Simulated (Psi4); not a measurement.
# CH4O (methanol): BHLYP/def2-TZVP

Aim: the energy change on altering one bond length of CH4O (methanol) at BHLYP/def2-TZVP, from 2 runs. 

Program for the calculation: Psi4 1.11.

1 further run of the same task is left out (it didn't finish).

**Experimental background.**

From NIST CCCBDB, for the gas: dipole moment 1.7 D.

The results are compared with them further down.

## (1) The molecule

The species is CH4O (6 atoms), meant as a singlet with charge 0. As SMILES, `CO`. Geometry: relaxed at PBE0-D4/def2-TZVP.

Bond lengths: C1–O2 1.409 Å, C1–H3 1.090 Å, C1–H4 1.097 Å, C1–H5 1.097 Å, O2–H6 0.959 Å. Angles: C1–O2–H6 108.5°, O2–C1–H3 107.0°, O2–C1–H4 112.4°, O2–C1–H5 112.4°, H3–C1–H4 108.1°, H3–C1–H5 108.1°, H4–C1–H5 108.6°.

## (2) The energy at BHLYP/def2-TZVP

job.json reads:

```json
{
  "schema_name": "qcschema_input",
  "schema_version": 1,
  "molecule": {
    "schema_name": "qcschema_molecule",
    "schema_version": 2,
    "symbols": ["C", "O", "H", "H", "H", "H"],
    "geometry": [-0.16705179, -0.3919292, -0.52099749, -0.31180481, 0.59809832, 1.94660688, -1.63404618, -1.83001078, -0.68200216, 1.66069132, -1.29181678, -0.90555676, -0.51532831, 1.04766416, -1.97174024, 0.96772875, 1.86799427, 2.13368977],
    "molecular_charge": 0,
    "molecular_multiplicity": 1,
    "fix_symmetry": "c1",
    "fix_com": true,
    "fix_orientation": true
  },
  "driver": "energy",
  "model": {
    "method": "bhhlyp",
    "basis": "def2-TZVP"
  },
  "keywords": {
    "puream": true,
    "e_convergence": 1e-09,
    "d_convergence": 1e-08,
    "scf_type": "pk",
    "dft_radial_points": 99,
    "dft_spherical_points": 590,
    "scf_properties": ["DIPOLE", "WIBERG_LOWDIN_INDICES", "LOWDIN_CHARGES"]
  }
}
```

Run with:

```
$ psi4 --qcschema job.json -n 1 --memory 1600MB
```

stdout (excerpt; [...] marks lines left out):

```text
[...]
  Running in c1 symmetry.
[...]
  Nuclear repulsion =   40.458002640286594
[...]
  Multiplicity = 1
[...]
  Nalpha       = 9
  Nbeta        = 9
[...]
    Number of basis functions: 86
[...]
   @RKS iter   1:  -115.56109301548582   -4.14410e-01   6.75238e-03 ADIIS/DIIS
[...]
   @RKS iter  10:  -115.70439912585327   -2.18847e-12   3.56253e-09 DIIS
[...]
    Orbital Energies [Eh]
    ---------------------
    Doubly Occupied:
       1A    -19.677002     2A    -10.622656     3A     -1.158370
       4A     -0.782725     5A     -0.588415     6A     -0.516882
       7A     -0.499969     8A     -0.408865     9A     -0.351883
[...]
  @RKS Final Energy:  -115.70439912585327
   => Energetics <=
    Nuclear Repulsion Energy =             40.4580026402865940
    One-Electron Energy =                -237.3257075670384779
    Two-Electron Energy =                  89.2064436254477897
    DFT Exchange-Correlation Energy =      -8.0431378245491807
    Empirical Dispersion Energy =           0.0000000000000000
    VV10 Nonlocal Energy =                  0.0000000000000000
    Total Energy =                       -115.7043991258532714
[...]
 Multipole Moments:
 ------------------------------------------------------------------------------------
     Multipole            Electronic (a.u.)      Nuclear  (a.u.)        Total (a.u.)
 ------------------------------------------------------------------------------------
 L = 1.  Multiply by 2.5417464519 to convert [e a0] to [Debye]
 Dipole X            :          3.4761348           -3.0177036            0.4584311
 Dipole Y            :         -2.0164592            2.2270422            0.2105830
 Dipole Z            :        -11.4903374           11.0212607           -0.4690766
 Magnitude           :                                                    0.6888666
[...]
```

The result, in JSON:

```text
{
 "driver": "energy",
 "model": {
  "method": "bhhlyp",
  "basis": "def2-TZVP"
 },
 "success": true,
 "return_result": -115.70439912585327,
 "properties": {
  "calcinfo_nbasis": 86,
  "calcinfo_nmo": 86,
  "calcinfo_nalpha": 9,
  "calcinfo_nbeta": 9,
  "calcinfo_natom": 6,
  "nuclear_repulsion_energy": 40.458002640286594,
  "return_energy": -115.70439912585327,
  "scf_one_electron_energy": -237.32570756703848,
  "scf_two_electron_energy": 89.20644362544779,
  "scf_xc_energy": -8.04313782454918,
  "scf_dipole_moment": [0.45843111901996725, 0.21058300259399232, -0.46907664296611884],
  "scf_total_energy": -115.70439912585327,
  "scf_iterations": 10
 }
}
```

Wall time 20 s (1 thread of Intel Xeon Platinum 8259CL at 2.50GHz (Skylake/Cascade Lake), shared host); peak memory 0.73 GiB.

## (3) The distorted shape: energy and forces at BHLYP/def2-TZVP

ch4o.xyz reads:

```xyz
6
CH4O
C     -0.291520    -0.408990    -0.305399
O     -0.368120     0.114910     1.000401
H     -1.067820    -1.169990    -0.390599
H      0.675680    -0.885190    -0.508899
H     -0.475820     0.352810    -1.073099
H      0.512100     0.988500     1.129100
```

ch4o.py reads:

```python
import psi4

psi4.set_memory('1600 MB')
psi4.set_num_threads(1)
psi4.set_output_file('ch4o.out', False)

with open('ch4o.xyz') as f:
    atoms = ''.join(f.readlines()[2:])
geom = psi4.geometry('0 1\n' + atoms + 'symmetry c1')

psi4.set_options({
    'puream': True,
    'e_convergence': 1e-09,
    'd_convergence': 1e-08,
    'scf_type': 'pk',
    'dft_radial_points': 99,
    'dft_spherical_points': 590,
})

E, wfn = psi4.gradient("bhhlyp/def2-TZVP", molecule=geom, return_wfn=True)
print('gradient / Eh bohr^-1')
print(E.np.round(6))
print(f'energy = {wfn.energy():.10f} Eh')
```

Run with:

```
$ python ch4o.py
```

ch4o.out (excerpt; [...] marks lines left out):

```text
[...]
  Running in c1 symmetry.
[...]
  Nuclear repulsion =   39.232308465703966
[...]
  Multiplicity = 1
[...]
  Nalpha       = 9
  Nbeta        = 9
[...]
    Number of basis functions: 86
[...]
   @RKS iter   1:  -115.48521019143681   -4.84723e-01   6.95032e-03 DIIS/ADIIS
[...]
   @RKS iter  11:  -115.65590473755127   -1.32161e-12   2.02180e-09 DIIS
[...]
    Orbital Energies [Eh]
    ---------------------
    Doubly Occupied:
       1A    -19.696438     2A    -10.620735     3A     -1.120849
       4A     -0.763420     5A     -0.549949     6A     -0.513361
       7A     -0.492615     8A     -0.393370     9A     -0.345712
[...]
  @RKS Final Energy:  -115.65590473755127
   => Energetics <=
    Nuclear Repulsion Energy =             39.2323084657039658
    One-Electron Energy =                -235.0357933998997169
    Two-Electron Energy =                  88.1360374804108204
    DFT Exchange-Correlation Energy =      -7.9884572837663326
    Empirical Dispersion Energy =           0.0000000000000000
    VV10 Nonlocal Energy =                  0.0000000000000000
    Total Energy =                       -115.6559047375512677
[...]
 Multipole Moments:
 ------------------------------------------------------------------------------------
     Multipole            Electronic (a.u.)      Nuclear  (a.u.)        Total (a.u.)
 ------------------------------------------------------------------------------------
 L = 1.  Multiply by 2.5417464519 to convert [e a0] to [Debye]
 Dipole X            :         -0.3115419            0.8070977            0.4955558
 Dipole Y            :          0.4719544           -0.2244229            0.2475314
 Dipole Z            :          1.6692918           -2.1325911           -0.4632993
 Magnitude           :                                                    0.7221452
[...]
  -Total Gradient:
     Atom            X                  Y                   Z
    ------   -----------------  -----------------  -----------------
       1       -0.004685536638    -0.002758274779     0.003467290653
       2       -0.085793302425    -0.084214982090    -0.010551912572
       3       -0.002656784486    -0.003555807850    -0.002352260038
       4        0.005709731131    -0.002651172556    -0.001273049169
       5       -0.000920645876     0.004464962550    -0.004519569271
       6        0.088347111330     0.088716201828     0.015230361692
[...]
```

On the terminal:

```text
gradient / Eh bohr^-1
[[-0.004686 -0.002758  0.003467]
 [-0.085793 -0.084215 -0.010552]
 [-0.002657 -0.003556 -0.002352]
 [ 0.00571  -0.002651 -0.001273]
 [-0.000921  0.004465 -0.00452 ]
 [ 0.088347  0.088716  0.01523 ]]
energy = -115.6559047376 Eh
```

Run time: 30 s. Hardware: 1 thread of Intel Xeon Platinum 8259CL at 2.50GHz (Skylake/Cascade Lake), shared host; peak memory 0.72 GiB.

## (4) Outcome

Level: BHLYP/def2-TZVP.

```
                                                         quantity          value
                                        first shape: total energy  -115.70440 Eh
                                       first shape: dipole moment         1.75 D
                                         first shape: HOMO energy       -9.58 eV
                                         first shape: LUMO energy        1.70 eV
                                       first shape: HOMO–LUMO gap       11.28 eV
                                    distorted shape: total energy  -115.65590 Eh
                                   distorted shape: dipole moment         1.84 D
                                     distorted shape: HOMO energy       -9.41 eV
                                     distorted shape: LUMO energy        0.42 eV
                                   distorted shape: HOMO–LUMO gap        9.83 eV
                        distorted shape: largest force on an atom     6.486 eV/Å
energy change with the O2–H6 bond stretched from 0.959 to 1.247 Å       1.320 eV
```

**Reading.** With the O2–H6 bond stretched from 0.959 to 1.247 Å the energy rises by 1.32 eV (127 kJ/mol). The first shape isn't relaxed at this level, so the change isn't measured from a minimum. Experiment gives 1.70 D for the dipole moment (NIST CCCBDB), so the computed value is 0.05 D (3.0 %) too high.
